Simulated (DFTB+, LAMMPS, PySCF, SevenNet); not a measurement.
**Ladder of methods for the cohesive energy of cubic BN**

Reference value: 6.76 eV/atom (measured, static lattice: zero-point vibration energy added; as tabulated in Mejia-Rodriguez and Trickey (2018), arXiv:1807.09216).

```json
[
 {"level (code)": "ExTeP BN.extep (LAMMPS)", "value (eV/atom)": "6.74", "cell (Å³/atom)": "5.63"},
 {"level (code)": "DFTB cp2k-nonscc (DFTB+)", "value (eV/atom)": "7.79", "cell (Å³/atom)": "6.34"},
 {"level (code)": "SevenNet-l3i5 (SevenNet)", "value (eV/atom)": "(withheld)", "cell (Å³/atom)": "5.92"},
 {"level (code)": "Hartree–Fock (PySCF)", "value (eV/atom)": "4.70 ± 0.09", "cell (Å³/atom)": "5.85"},
 {"level (code)": "MP2 (PySCF)", "value (eV/atom)": "7.13 ± 0.1", "cell (Å³/atom)": "5.86"}
]
```

Task: Complete the blanks.

Result: 
- SevenNet-l3i5 (SevenNet), value (eV/atom): 6.78

Errors against the reference: ExTeP BN.extep -0.02 eV/atom, DFTB cp2k-nonscc +1.03 eV/atom, SevenNet-l3i5 +0.02 eV/atom, Hartree–Fock -2.06 eV/atom, MP2 +0.37 eV/atom.

Leaving aside ExTeP BN.extep, DFTB cp2k-nonscc, SevenNet-l3i5, which can be fitted to such values or carry a doubt: Of the two levels left, MP2 (+0.37 eV/atom) agrees better and Hartree–Fock (-2.06 eV/atom) lies farther off. Neither lands within 0.3 eV/atom.

A ± on a computed value is a rough bar: the spread of its extrapolation, a floor set from checks against published values, or a statistical error. DFTB cp2k-nonscc: the free atoms are run in the same model without spin. DFTB cp2k-nonscc: this tight-binding set is not self-consistent in the charges. SevenNet-l3i5: free atoms lie outside this model's training data, so its close agreement here may be chance. Each level is taken at its own relaxed cell.

Empirical potentials (ExTeP BN.extep) are fitted to chosen data, which need not cover the solid at hand: agreement can be built in, and what lay outside the fit can be far off. Machine-learned potentials (SevenNet-l3i5) are trained on DFT data, which may include these solids.

Differences are worked out from the printed values.
